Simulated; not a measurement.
# NH₄+ (triplet): wave-function methods side by side, def2-QZVPP

Aim: climb from Hartree-Fock through coupled cluster for NH₄+ (triplet) at one geometry and basis, and see what each rung misses.

Computed with an electronic-structure code, Gaussian basis. Level: def2-QZVPP, core rule «outside noble gas», up to 1 orbitals frozen.

The runs, in order: UHF; ROHF; CCSD(T) on UHF.

2 further runs of the same task are left out: 2 set aside as unsound or not needed.

### Step 1. What is computed

The geometry is a PBE0/def2-TZVP stationary point (not a proven minimum) of the parent state, kept for this charge and spin.

5 atoms, charge 1, spin multiplicity 3.

Atoms are counted from 1 here; the program's logs count them from 0.

Bond lengths: N1–H2 1.024 Å, N1–H3 1.024 Å, N1–H4 1.024 Å, N1–H5 1.024 Å. Angles: H2–N1–H3 109.5°, H2–N1–H4 109.5°, H2–N1–H5 109.5°, H3–N1–H4 109.5°, H3–N1–H5 109.5°, H4–N1–H5 109.5°.

In the tables R marks a restricted open-shell determinant and U an unrestricted one; energies count from the table's Hartree-Fock row.

### Step 2. UHF

in.yaml

```yaml
crystal:
  periodic: [false, false, false]
  atoms:
    - {symbol: N, position_ang: [0.000000, 0.000000, 0.000000]}
    - {symbol: H, position_ang: [0.590343, 0.592302, 0.590214]}
    - {symbol: H, position_ang: [-0.592921, -0.588246, 0.591684]}
    - {symbol: H, position_ang: [-0.588983, 0.589598, -0.594267]}
    - {symbol: H, position_ang: [0.591561, -0.593654, -0.587631]}
basis:
  gaussian: {orbitals: "def2-QZVPP.json"}
total_charge: 1
magnetization: {spin_polarized: true, initial_magnetization: 2}
hamiltonian: {xc: hf}
output: {orbitals: {seedname: orbitals}}
```

Started as:

```
> dft run in.yaml --threads 1 --pin off --events-out ev --progress --plain --max-ram 2393MiB
```

Log:

```text
Functional definition: HF
  name "HF"
  cite "Fock, Z. Phys. 61, 126 (1930) doi:10.1007/BF01340294"
  parent pbe
  exchange = exact_x
  correlation = 0
484 factors; their error is unknown
mean field evaluation 1: about -1522.5404 eV, gradient 2.5e1 eV
mean field evaluation 2: about -1524.6444 eV, gradient 9.6e0 eV
mean field evaluation 4: about -1525.0574 eV, gradient 6.1e-1 eV
mean field evaluation 8: about -1525.0806 eV, gradient 1.1e-1 eV
mean field evaluation 16: about -1522.5473 eV, gradient 2.5e1 eV
mean field evaluation 32: about -1525.0865 eV, gradient 3.5e-5 eV
mean field evaluation 64: about -1525.0620 eV, gradient 6.1e-1 eV
mean field evaluation 96: about -1525.0859 eV, gradient 8.1e-2 eV
mean field -1525.41936227 eV, -56.0581275969 hartree, gradient 1.9e-5 eV, S^2 2.006739; 5 other end points of the search recorded, 0 dependent functions left out
reference -1525.41936227 eV, -56.0581275969 hartree; 6, 4 occupied and 171, 173 virtual orbitals, 484 factors
Total energy: -1525.41936227 eV, -56.0581275969 hartree
```

Wall time 6.5 s (1 thread of Intel Xeon Platinum 8488C, shared host).

From the report: ⟨S²⟩ of the determinant 2.007 (pure triplet: 2.00).

### Step 3. ROHF

in.yaml: that of step 2 with these lines changed.

```diff
@@ -11,3 +11,3 @@
 total_charge: 1
-magnetization: {spin_polarized: true, initial_magnetization: 2}
+magnetization: {spin_polarized: false, initial_magnetization: 2}
 hamiltonian: {xc: hf}
```

Launched as before.

Log:

```text
Functional definition: HF
  name "HF"
  cite "Fock, Z. Phys. 61, 126 (1930) doi:10.1007/BF01340294"
  parent pbe
  exchange = exact_x
  correlation = 0
484 factors; their error is unknown
mean field evaluation 1: about -1522.8274 eV, gradient 3.0e1 eV
mean field evaluation 2: about -1524.5043 eV, gradient 1.3e1 eV
mean field evaluation 4: about -1524.9170 eV, gradient 5.4e-1 eV
mean field evaluation 8: about -1524.9315 eV, gradient 1.9e-2 eV
mean field evaluation 16: about -1525.3062 eV, gradient 5.2e-2 eV
mean field evaluation 32: about -1524.9365 eV, gradient 5.5e-5 eV
mean field evaluation 64: about -1524.3727 eV, gradient 1.3e1 eV
mean field -1525.30625461 eV, -56.0539709670 hartree, gradient 1.4e-5 eV, S^2 2.000000; 6 other end points of the search recorded, 0 dependent functions left out
reference -1525.30625461 eV, -56.0539709670 hartree; 6, 4 occupied and 171, 173 virtual orbitals, 484 factors
Total energy: -1525.30625461 eV, -56.0539709670 hartree
```

Run time: 6 s. Hardware: 1 thread of Intel Xeon Platinum 8488C, shared host.

### Step 4. CCSD(T) on UHF

in.yaml: that of step 3 with these lines changed.

```diff
@@ -11,4 +11,3 @@
 total_charge: 1
-magnetization: {spin_polarized: false, initial_magnetization: 2}
-hamiltonian: {xc: hf}
-output: {orbitals: {seedname: orbitals}}
+magnetization: {spin_polarized: true, initial_magnetization: 2}
+correlation: {method: ccsd_t, electrons: outside_noble_gas}
```

Started as:

```
> dft run in.yaml --threads 4 --pin off --events-out ev --progress --plain --max-ram 9574MiB
```

Log, cut to the lines that bear on the results:

```text
Functional definition: HF
  name "HF"
  cite "Fock, Z. Phys. 61, 126 (1930) doi:10.1007/BF01340294"
  parent pbe
[...]
1040 factors; integrals over basis functions are off by at most 5.3e-4 eV
[...]
mean field -1525.41937508 eV, -56.0581280678 hartree, gradient 8.7e-6 eV, S^2 2.006739; 22 other end points of the search recorded, 0 dependent functions left out
determinant -1525.41937508 eV, -56.0581280678 hartree, with singles and doubles -1531.76121152 eV, -56.2911862584 hartree
determinant -1525.08653752 eV, -56.0458965130 hartree, with singles and doubles -1531.71647844 eV, -56.2895423478 hartree
determinant -1524.88295030 eV, -56.0384148207 hartree, with singles and doubles -1531.61681263 eV, -56.2858796969 hartree
determinant -1523.71455180 eV, -55.9954769679 hartree, with singles and doubles -1530.53648398 eV, -56.2461783515 hartree
[...]
determinant -1522.40222395 eV, -55.9472498087 hartree, with singles and doubles -1528.88304811 eV, -56.1854157039 hartree
determinant -1525.41937508 eV, -56.0581280678 hartree, with singles and doubles -1531.64871736 eV, -56.2870521743 hartree
determinant -1525.08653752 eV, -56.0458965130 hartree, with singles and doubles -1531.57460950 eV, -56.2843287607 hartree
determinant -1524.88295030 eV, -56.0384148207 hartree, with singles and doubles -1531.47969222 eV, -56.2808406150 hartree
1 core orbitals not correlated: weight in the atoms' cores, before any rotation towards them, 1.000 or more for the frozen orbitals, at most 0.000 for the correlated occupied ones
reference -1525.41937508 eV, -56.0581280678 hartree; 5, 3 occupied and 171, 173 virtual orbitals, 1040 factors
second order -5.72554697 eV of doubles, -0.00000000 eV of singles
cycle   1  -6.22934177 eV  change    5.2e-7 eV  update   6.9e-6
perturbative correction -0.20328150 eV, -0.0074704573 hartree
Total energy: -1531.85199834 eV, -56.2945226126 hartree
```

It took 2.1 min on 4 threads of Intel Xeon Platinum 8488C, shared host; peak memory 4 GiB.

From the report: ⟨S²⟩ of the determinant 2.007 (pure triplet: 2.00); correlation -6.4326 eV; T1 0.045; largest double amplitude 0.05.

### Step 5. Misses and costs

No level here is safe as a reference; UCCSD(T) serves as a yardstick only. 

| method | energy from the lowest ROHF (kcal/mol) | from UCCSD(T) (kcal/mol) | time |
| --- | --- | --- | --- |
| ROHF | 0.00 | +150.95 |  |
| UHF | -2.61 | +148.34 |  |
| UMP2 | -134.64 | +16.31 |  |
| UCCSD | -146.26 | +4.69 |  |
| UCCSD(T) | -150.95 | 0 | 2.1 min |

### Step 6. Outcome

| quantity | value |
| --- | --- |
| UCCSD(T) from the ROHF energy | -6.5457 eV |
| UMP2 from UCCSD(T) | +16.31 kcal/mol |
